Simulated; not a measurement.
**SiC (singlet): one geometry, many settings at distance Si1–C2 = 1.636 Å**

Aim: run SiC (singlet) at one geometry under a spread of methods and options, and see what each costs and gives.

The runs use an electronic-structure code, Gaussian basis; the settings change from run to run.

30 further runs of the same task are left out: 3 for a known fault of the program, 21 that didn't finish, 6 set aside as unsound or not needed.

## 1. The geometry

The geometry derives from a PBE0/def2-TZVP stationary point (not a proven minimum). One bond is set to the value named and the two fragments are kept rigid.

2 atoms, charge 0, spin multiplicity 1.

Atoms are counted from 1 here; the program's logs count them from 0.

Bond lengths: Si1–C2 1.636 Å.

## 2. CCSDT on RHF/6-31G

in.yaml reads:

```yaml
crystal:
  periodic: [false, false, false]
  atoms:
    - {symbol: Si, position_ang: [0.000000, 0.000000, 0.000000]}
    - {symbol: C, position_ang: [0.000000, 0.000000, 1.635786]}
basis:
  gaussian: {orbitals: 6-31G}
magnetization: {spin_polarized: false}
correlation: {method: ccsdt, electrons: all}
accuracy: high
```

On the command line:

```console
$ dft run in.yaml --threads 1 --pin off --events-out ev --progress --plain --max-ram 2393MiB
```

Log:

```text
Functional definition: HF
  name "HF"
  cite "Fock, Z. Phys. 61, 126 (1930) doi:10.1007/BF01340294"
  parent pbe
  exchange = exact_x
  correlation = 0
463 factors; integrals over basis functions are off by at most 3.2e-9 eV
mean field evaluation 1: about -8882.1570 eV, gradient 1.6e1 eV
mean field evaluation 2: about -8882.1600 eV, gradient 1.6e1 eV
mean field evaluation 4: about -8883.2501 eV, gradient 1.9e0 eV
mean field evaluation 8: about -8883.3591 eV, gradient 6.9e-2 eV
mean field evaluation 16: about -8883.3915 eV, gradient 8.5e-1 eV
mean field evaluation 32: about -8883.2460 eV, gradient 1.9e0 eV
mean field evaluation 64: about -8883.3588 eV, gradient 1.5e-1 eV
mean field evaluation 96: about -8883.3592 eV, gradient 1.2e-8 eV
mean field evaluation 128: about -8877.5052 eV, gradient 1.2e1 eV
mean field evaluation 160: about -8883.3469 eV, gradient 2.1e0 eV
mean field evaluation 192: about -8883.5060 eV, gradient 4.1e-1 eV
mean field evaluation 224: about -8883.5046 eV, gradient 7.0e-3 eV
mean field -8883.51737140 eV, -326.4632419346 hartree, gradient 5.5e-8 eV, S^2 0.000000; 11 other end points of the search recorded, 0 dependent functions left out; unrestricted orbitals would lower it
mean field evaluation 256: about -8885.2019 eV, gradient 9.1e-2 eV
determinant -8883.51737140 eV, -326.4632419346 hartree, with singles and doubles -8887.25346121 eV, -326.6005407028 hartree
determinant -8883.50456899 eV, -326.4627714548 hartree, with singles and doubles -8887.14148098 eV, -326.5964255052 hartree
determinant -8883.35917119 eV, -326.4574281840 hartree, with singles and doubles -8888.79439391 eV, -326.6571689349 hartree
mean field evaluation 288: about -8885.2019 eV, gradient 5.0e-2 eV
mean field evaluation 320: about -8883.3592 eV, gradient 5.4e-5 eV
mean field evaluation 352: about -8883.5066 eV, gradient 3.0e-1 eV
unrestricted determinant -8885.45752447 eV, -326.5345412447 hartree, S^2 2.1140
reference -8883.35917119 eV, -326.4574281840 hartree; 10, 10 occupied and 12, 12 virtual orbitals, 463 factors
second order -4.83026410 eV of doubles, -0.00000000 eV of singles
cycle   1  -4.44625842 eV  change    3.8e-1 eV  update   2.0e-1
cycle   2  -5.11303293 eV  change   -6.7e-1 eV  update   1.1e-1
cycle   3  -5.63493715 eV  change   -5.2e-1 eV  update   7.5e-2
cycle   4  -5.75565670 eV  change   -1.2e-1 eV  update   4.3e-2
cycle   5  -5.80289425 eV  change   -4.7e-2 eV  update   2.3e-2
cycle   6  -5.86234620 eV  change   -5.9e-2 eV  update   9.9e-3
cycle   7  -5.87339056 eV  change   -1.1e-2 eV  update   5.5e-3
cycle   8  -5.87339843 eV  change   -7.9e-6 eV  update   2.7e-3
cycle   9  -5.88160572 eV  change   -8.2e-3 eV  update   2.1e-3
cycle  10  -5.88140658 eV  change    2.0e-4 eV  update   1.2e-3
cycle  11  -5.88072672 eV  change    6.8e-4 eV  update   6.2e-4
cycle  12  -5.88064967 eV  change    7.7e-5 eV  update   2.9e-4
cycle  13  -5.88043050 eV  change    2.2e-4 eV  update   1.1e-4
cycle  14  -5.88028824 eV  change    1.4e-4 eV  update   4.9e-5
cycle  15  -5.88034244 eV  change   -5.4e-5 eV  update   1.8e-5
cycle  16  -5.88031146 eV  change    3.1e-5 eV  update   7.5e-6
cycle  17  -5.88030820 eV  change    3.3e-6 eV  update   3.3e-6
cycle  18  -5.88029750 eV  change    1.1e-5 eV  update   1.6e-6
cycle  19  -5.88029795 eV  change   -4.5e-7 eV  update   5.6e-7
cycle  20  -5.88029694 eV  change    1.0e-6 eV  update   2.1e-7
cycle  21  -5.88029698 eV  change   -3.5e-8 eV  update   1.1e-7
cycle  22  -5.88029710 eV  change   -1.3e-7 eV  update   1.0e-7
cycle  23  -5.88029702 eV  change    8.1e-8 eV  update   5.9e-8
cycle  24  -5.88029713 eV  change   -1.0e-7 eV  update   5.0e-8
cycle  25  -5.88029720 eV  change   -7.5e-8 eV  update   3.4e-8
cycle  26  -5.88029731 eV  change   -1.1e-7 eV  update   2.1e-8
cycle  27  -5.88029733 eV  change   -2.6e-8 eV  update   1.0e-8
cycle  28  -5.88029734 eV  change   -1.2e-8 eV  update   6.7e-9
cycle  29  -5.88029733 eV  change    1.6e-8 eV  update   3.1e-9
cycle  30  -5.88029732 eV  change    2.9e-9 eV  update   1.2e-9
cycle  31  -5.88029732 eV  change    4.1e-9 eV  update  6.9e-10
cycle  32  -5.88029732 eV  change    1.1e-9 eV  update  2.9e-10
WARN: the results are in doubt because among natural orbitals full CI differs from the method by -0.093 eV
Total energy: -8889.23946851 eV, -326.6735251247 hartree
In doubt: among natural orbitals full CI differs from the method by -0.093 eV
```

It took 3.2 s on 1 thread of Arm Neoverse V2, shared host.

From the report: correlation -5.8803 eV; T1 0.059; largest double amplitude 0.28. Mind the lines of doubt at the end of the log.

## 3. CCSD on RHF/def2-SVPD

in.yaml, as its differences from that of step 2:

```diff
@@ -6,5 +6,4 @@
 basis:
-  gaussian: {orbitals: 6-31G}
+  gaussian: {orbitals: def2-SVPD}
 magnetization: {spin_polarized: false}
-correlation: {method: ccsdt, electrons: all}
-accuracy: high
+correlation: {method: ccsd, electrons: outside_noble_gas}
```

Same command.

Log:

```text
Functional definition: HF
  name "HF"
  cite "Fock, Z. Phys. 61, 126 (1930) doi:10.1007/BF01340294"
  parent pbe
  exchange = exact_x
  correlation = 0
432 factors; integrals over basis functions are off by at most 5.3e-4 eV
mean field evaluation 1: about -8879.5220 eV, gradient 2.1e1 eV
mean field evaluation 2: about -8879.5239 eV, gradient 2.1e1 eV
mean field evaluation 4: about -8881.2506 eV, gradient 2.3e0 eV
mean field evaluation 8: about -8881.4121 eV, gradient 1.4e-1 eV
mean field evaluation 16: about -8881.9433 eV, gradient 8.0e-1 eV
mean field evaluation 32: about -8881.9828 eV, gradient 3.7e-7 eV
mean field evaluation 64: about -8872.9349 eV, gradient 4.6e1 eV
mean field evaluation 96: about -8881.9105 eV, gradient 7.0e-1 eV
mean field evaluation 128: about -8881.6341 eV, gradient 9.9e0 eV
mean field evaluation 160: about -8865.8106 eV, gradient 5.2e-1 eV
mean field evaluation 192: about -8864.4511 eV, gradient 4.6e1 eV
mean field evaluation 224: about -8881.9812 eV, gradient 4.0e-1 eV
mean field -8881.98282643 eV, -326.4068484471 hartree, gradient 2.7e-8 eV, S^2 0.000000; 8 other end points of the search recorded, 0 dependent functions left out; unrestricted orbitals would lower it
determinant -8881.98282643 eV, -326.4068484471 hartree, with singles and doubles -8887.54850253 eV, -326.6113832712 hartree
determinant -8881.41234656 eV, -326.3858836985 hartree, with singles and doubles -8888.33577459 eV, -326.6403149857 hartree
mean field evaluation 256: about -8878.5702 eV, gradient 2.0e1 eV
mean field evaluation 288: about -8883.5264 eV, gradient 2.9e-4 eV
mean field evaluation 320: about -8883.1805 eV, gradient 1.4e-1 eV
mean field evaluation 352: about -8883.3810 eV, gradient 8.2e-1 eV
mean field evaluation 384: about -8883.5103 eV, gradient 1.6e-1 eV
mean field evaluation 416: about -8883.3540 eV, gradient 4.2e-1 eV
mean field evaluation 448: about -8883.5089 eV, gradient 3.5e-2 eV
unrestricted determinant -8883.52643233 eV, -326.4635749178 hartree, S^2 1.3275
6 core orbitals not correlated: weight in the atoms' cores, before any rotation towards them, 1.000 or more for the frozen orbitals, at most 0.000 for the correlated occupied ones
reference -8881.41234656 eV, -326.3858836985 hartree; 4, 4 occupied and 34, 34 virtual orbitals, 432 factors
second order -6.14485548 eV of doubles, -0.00000000 eV of singles
cycle   1  -6.91829758 eV  change    5.1e-3 eV  update   4.9e-3
cycle   2  -6.92142297 eV  change   -3.1e-3 eV  update   3.1e-3
cycle   3  -6.91875274 eV  change    2.7e-3 eV  update   2.2e-3
cycle   4  -6.92308720 eV  change   -4.3e-3 eV  update   1.1e-3
cycle   5  -6.92451607 eV  change   -1.4e-3 eV  update   5.3e-4
cycle   6  -6.92484231 eV  change   -3.3e-4 eV  update   2.8e-4
cycle   7  -6.92510913 eV  change   -2.7e-4 eV  update   1.7e-4
cycle   8  -6.92480726 eV  change    3.0e-4 eV  update   7.6e-5
cycle   9  -6.92474643 eV  change    6.1e-5 eV  update   3.3e-5
cycle  10  -6.92473063 eV  change    1.6e-5 eV  update   1.0e-5
cycle  11  -6.92471374 eV  change    1.7e-5 eV  update   4.1e-6
cycle  12  -6.92471053 eV  change    3.2e-6 eV  update   1.2e-6
WARN: the results are in doubt because among natural orbitals full CI differs from the method by -0.278 eV
Total energy: -8888.33705709 eV, -326.6403621167 hartree
In doubt: among natural orbitals full CI differs from the method by -0.278 eV
```

It took 2.5 s on 1 thread of Arm Neoverse V2, shared host.

From the report: correlation -6.9247 eV; T1 0.083; largest double amplitude 0.15. The program marks this result as in doubt; its last lines say why.

## 4. CCSD on RHF/cc-pVDZ

in.yaml, as its differences from that of step 3:

```diff
@@ -6,4 +6,5 @@
 basis:
-  gaussian: {orbitals: def2-SVPD}
+  gaussian: {orbitals: cc-pVDZ, point_charges: [{charge: -1.00, position_ang: [3.111, -0.322, 0.572]}]}
 magnetization: {spin_polarized: false}
 correlation: {method: ccsd, electrons: outside_noble_gas}
+accuracy: high
```

Same command.

Log:

```text
Functional definition: HF
  name "HF"
  cite "Fock, Z. Phys. 61, 126 (1930) doi:10.1007/BF01340294"
  parent pbe
  exchange = exact_x
  correlation = 0
612 factors; integrals over basis functions are off by at most 3.9e-9 eV
mean field evaluation 1: about -8883.2320 eV, gradient 2.1e1 eV
mean field evaluation 2: about -8883.2426 eV, gradient 2.1e1 eV
mean field evaluation 4: about -8885.0596 eV, gradient 2.7e0 eV
mean field evaluation 8: about -8885.4303 eV, gradient 1.7e0 eV
mean field evaluation 16: about -8886.5185 eV, gradient 5.2e-4 eV
mean field evaluation 32: about -8884.9384 eV, gradient 3.3e0 eV
mean field evaluation 64: about -8886.5175 eV, gradient 4.0e-1 eV
mean field evaluation 96: about -8885.7079 eV, gradient 6.6e-1 eV
mean field evaluation 128: about -8870.6061 eV, gradient 2.0e1 eV
mean field evaluation 160: about -8865.0999 eV, gradient 6.4e1 eV
mean field evaluation 192: about -8885.6285 eV, gradient 6.5e-3 eV
mean field evaluation 224: about -8885.5944 eV, gradient 2.0e0 eV
mean field evaluation 256: about -8886.5185 eV, gradient 9.0e-4 eV
mean field -8886.51854874 eV, -326.5735331677 hartree, gradient 3.0e-8 eV, S^2 0.000000; 12 other end points of the search recorded, 0 dependent functions left out; unrestricted orbitals would lower it
mean field evaluation 288: about -8887.5261 eV, gradient 1.0e0 eV
determinant -8886.51854874 eV, -326.5735331677 hartree, with singles and doubles -8891.92911320 eV, -326.7723677441 hartree
determinant -8885.62852307 eV, -326.5408253275 hartree, with singles and doubles -8891.00180633 eV, -326.7382898453 hartree
determinant -8884.95271519 eV, -326.5159898460 hartree, with singles and doubles -8891.71164755 eV, -326.7643760288 hartree
determinant -8886.51854874 eV, -326.5735331677 hartree, with singles and doubles -8891.63092081 eV, -326.7614093760 hartree
determinant -8884.95271519 eV, -326.5159898460 hartree, with singles and doubles -8891.48039540 eV, -326.7558776692 hartree
mean field evaluation 320: about -8886.7321 eV, gradient 1.4e0 eV
mean field evaluation 352: about -8887.3525 eV, gradient 3.8e-1 eV
mean field evaluation 384: about -8882.4521 eV, gradient 1.9e1 eV
mean field evaluation 416: about -8887.5958 eV, gradient 1.8e-1 eV
mean field evaluation 448: about -8887.3747 eV, gradient 2.5e0 eV
mean field evaluation 480: about -8887.5914 eV, gradient 1.9e-1 eV
mean field evaluation 512: about -8884.2116 eV, gradient 8.1e0 eV
unrestricted determinant -8887.59879913 eV, -326.6132316371 hartree, S^2 1.2507
6 core orbitals not correlated: weight in the atoms' cores, before any rotation towards them, 1.000 or more for the frozen orbitals, at most 0.000 for the correlated occupied ones
reference -8886.51854874 eV, -326.5735331677 hartree; 4, 4 occupied and 22, 22 virtual orbitals, 612 factors
second order -4.36190757 eV of doubles, -0.00000000 eV of singles
cycle   1  -5.11237252 eV  change   -4.5e-7 eV  update   2.4e-6
cycle   2  -5.11237274 eV  change   -2.2e-7 eV  update   1.5e-6
cycle   3  -5.11237303 eV  change   -2.9e-7 eV  update   1.4e-6
cycle   4  -5.11237427 eV  change   -1.2e-6 eV  update   1.3e-6
cycle   5  -5.11237239 eV  change    1.9e-6 eV  update   1.4e-6
cycle   6  -5.11236908 eV  change    3.3e-6 eV  update   1.2e-6
cycle   7  -5.11236621 eV  change    2.9e-6 eV  update   8.4e-7
cycle   8  -5.11236485 eV  change    1.4e-6 eV  update   5.6e-7
cycle   9  -5.11236452 eV  change    3.3e-7 eV  update   3.1e-7
cycle  10  -5.11236423 eV  change    2.8e-7 eV  update   1.6e-7
cycle  11  -5.11236421 eV  change    1.9e-8 eV  update   9.7e-8
cycle  12  -5.11236402 eV  change    1.9e-7 eV  update   6.7e-8
cycle  13  -5.11236408 eV  change   -5.3e-8 eV  update   3.8e-8
cycle  14  -5.11236400 eV  change    7.3e-8 eV  update   2.4e-8
cycle  15  -5.11236403 eV  change   -2.9e-8 eV  update   1.5e-8
cycle  16  -5.11236403 eV  change    1.1e-9 eV  update   7.8e-9
cycle  17  -5.11236404 eV  change   -4.0e-9 eV  update   4.0e-9
cycle  18  -5.11236404 eV  change   4.9e-10 eV  update   2.7e-9
cycle  19  -5.11236403 eV  change    3.3e-9 eV  update   1.7e-9
cycle  20  -5.11236403 eV  change   1.7e-10 eV  update  7.8e-10
WARN: the results are in doubt because among natural orbitals the method converges to other amplitudes
Total energy: -8891.63091278 eV, -326.7614090806 hartree
In doubt: among natural orbitals the method converges to other amplitudes
```

Run time: 2.6 s. Hardware: 1 thread of Arm Neoverse V2, shared host.

From the report: correlation -5.1124 eV; T1 0.239; largest double amplitude 0.21. The program marks this result as in doubt; its last lines say why.

(Part 1 of 2 ends here.)
